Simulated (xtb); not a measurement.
# C3H9N (trimethylamine) at GFN2-xTB

Aim: the harmonic vibrations of C3H9N (trimethylamine). 

The calculation is run with xtb 6.7.1 later snapshot.

2 further runs of the same task are left out: 2 set aside as unsound or not needed.

**The experiment to reproduce.**

From NIST CCCBDB, for the gas: dipole moment 0.61 D.

The runs below are set against these values where they give the same quantity.

## Step 1: Starting point

C3H9N has 13 atoms, charge 0, and is taken as a singlet. SMILES: `CN(C)C`. The shape was relaxed beforehand at GFN2-xTB.

Bond lengths: C1–N2 1.447 Å, N2–C3 1.447 Å, N2–C4 1.447 Å, C1–H5 1.089 Å, C1–H6 1.089 Å, C1–H7 1.102 Å, C3–H8 1.089 Å, C3–H9 1.102 Å, C3–H10 1.089 Å, C4–H11 1.089 Å, C4–H12 1.089 Å, C4–H13 1.102 Å. Some angles: C1–N2–C3 111.3°, C1–N2–C4 111.3°, C3–N2–C4 111.3°, N2–C1–H5 109.1°, N2–C1–H6 109.1°, N2–C1–H7 112.8°, N2–C3–H8 109.1°, N2–C3–H9 112.8°, N2–C3–H10 109.1°, N2–C4–H11 109.1°.

## Step 2: Vibrational wavenumbers at GFN2-xTB

The input, .CHRG:

```
0
```

The input, .UHF:

```
0
```

The input, start.xyz:

```xyz
13

C     -0.520056     1.008262    -0.786156
N     -0.423424    -0.035781     0.211241
C      0.546447     0.299541     1.231571
C     -0.128261    -1.316411    -0.394589
H     -1.296828     0.746246    -1.503178
H     -0.797505     1.942291    -0.299574
H      0.424166     1.164575    -1.333206
H      0.260111     1.239551     1.701189
H      1.568207     0.404255     0.831203
H      0.550028    -0.481039     1.991065
H     -0.908365    -1.558920    -1.114850
H     -0.118940    -2.083448     0.378531
H      0.844420    -1.329120    -0.913226
```

The run is started by

```bash
xtb start.xyz --hess --raman --ptb > xtb.out 2> xtb.err
```

The program printed:

```text
* xtb version 6.7.1
[...]
          :  # basis functions                  25          :
[...]
          :  # electrons                        26          :
[...]
          :  Hamiltonian                  GFN2-xTB          :
[...]
          :  net charge                          0          :
          :  unpaired electrons                  0          :
[...]
   *** convergence criteria satisfied after 8 iterations ***
[...]
         ::                     SUMMARY                     ::
         :::::::::::::::::::::::::::::::::::::::::::::::::::::
         :: total energy             -13.924695289909 Eh    ::
         :: gradient norm              0.000006644045 Eh/a0 ::
         :: HOMO-LUMO gap             10.896001588644 eV    ::
         ::.................................................::
         :: SCC energy               -14.107846940061 Eh    ::
         :: -> isotropic ES            0.006130734438 Eh    ::
         :: -> anisotropic ES          0.004806110551 Eh    ::
         :: -> anisotropic XC          0.012214601147 Eh    ::
         :: -> dispersion             -0.006011209567 Eh    ::
         :: repulsion energy           0.183151650152 Eh    ::
         :: add. restraining           0.000000000000 Eh    ::
         :: total charge              -0.000000000000 e     ::
         :::::::::::::::::::::::::::::::::::::::::::::::::::::
[...]
        13        2.0000           -0.3464221              -9.4266 (HOMO)
        14                          0.0539987               1.4694 (LUMO)
[...]
     #   Z          covCN         q      C6AA      α(0)
     1   6          3.718    -0.030    21.237     6.583
     2   7          2.723    -0.170    24.679     7.378
     3   6          3.718    -0.030    21.237     6.583
     4   6          3.718    -0.030    21.237     6.583
     5   1          0.925     0.038     2.477     2.461
     6   1          0.925     0.038     2.477     2.461
     7   1          0.923     0.011     2.870     2.649
     8   1          0.925     0.038     2.477     2.461
     9   1          0.923     0.011     2.870     2.649
    10   1          0.925     0.038     2.477     2.461
    11   1          0.925     0.038     2.477     2.461
    12   1          0.925     0.038     2.477     2.461
    13   1          0.923     0.011     2.870     2.649
[...]
     #   Z sym  total        # sym  WBO       # sym  WBO       # sym  WBO
 ---------------------------------------------------------------------------
     1   6      3.988 --     2      1.018     5      0.983     6      0.983
                             7      0.973
     2   7      3.122 --     3      1.018     4      1.018     1      1.018
     3   6      3.988 --     2      1.018     8      0.983    10      0.983
                             9      0.973
     4   6      3.988 --     2      1.018    12      0.983    11      0.983
                            13      0.973
     5   1      0.999 --     1      0.983
     6   1      0.999 --     1      0.983
     7   1      1.000 --     1      0.973
     8   1      0.999 --     3      0.983
     9   1      1.000 --     3      0.973
    10   1      0.999 --     3      0.983
[...]
molecular dipole:
                 x           y           z       tot (Debye)
 q only:        0.037       0.003      -0.018
   full:        0.328       0.028      -0.163       0.933
molecular quadrupole (traceless):
[...]
 projected vibrational frequencies (cm⁻¹)
eigval :       -0.00     0.00     0.00     0.00     0.00     0.00
eigval :      218.70   237.67   237.75   372.42   423.27   423.30
eigval :      871.56  1025.08  1060.16  1060.21  1080.34  1080.37
eigval :     1190.04  1276.38  1276.41  1412.90  1412.91  1429.27
eigval :     1486.64  1486.95  1486.98  1495.57  1495.61  1505.12
eigval :     2832.03  2832.07  2847.38  3007.96  3014.62  3014.64
eigval :     3015.12  3018.18  3018.21
 reduced masses (amu)
[...]
         ::                  THERMODYNAMIC                  ::
         :::::::::::::::::::::::::::::::::::::::::::::::::::::
         :: total free energy         -13.833481412042 Eh   ::
         ::.................................................::
         :: total energy              -13.924695289915 Eh   ::
         :: zero point energy           0.117657832106 Eh   ::
         :: G(RRHO) w/o ZPVE           -0.026443954232 Eh   ::
         :: G(RRHO) contrib.            0.091213877874 Eh   ::
         :::::::::::::::::::::::::::::::::::::::::::::::::::::
[...]
          | TOTAL ENERGY              -13.924695289915 Eh   |
          | TOTAL ENTHALPY            -13.800509873164 Eh   |
          | TOTAL FREE ENERGY         -13.833481412042 Eh   |
          | GRADIENT NORM               0.000006347441 Eh/α |
[...]
```

Standard error:

```text
normal termination of xtb
```

Wall time 3.4 s (1 thread of Arm Neoverse V1, shared host).

## Step 3: What came out

Level: GFN2-xTB.

| quantity | value |
| --- | --- |
| total energy | -13.92470 Eh |
| dipole moment | 0.93 D |
| HOMO energy | -9.43 eV |
| LUMO energy | 1.47 eV |
| HOMO–LUMO gap | 10.90 eV |
| dispersion energy | -15.78 kJ/mol |
| mean polarisability (D4 model) | 49.8 bohr³ |
| lowest harmonic wavenumber | 219 cm⁻¹ |
| highest harmonic wavenumber | 3018 cm⁻¹ |
| zero-point energy | 308.9 kJ/mol |

What this shows: All 33 modes are real, so the shape is a minimum at this level. Mulliken charges run from -0.17 on N2 to +0.04 on H5. Experiment gives 0.61 D for the dipole moment (NIST CCCBDB), so the computed value is 0.32 D (53 %) too high.
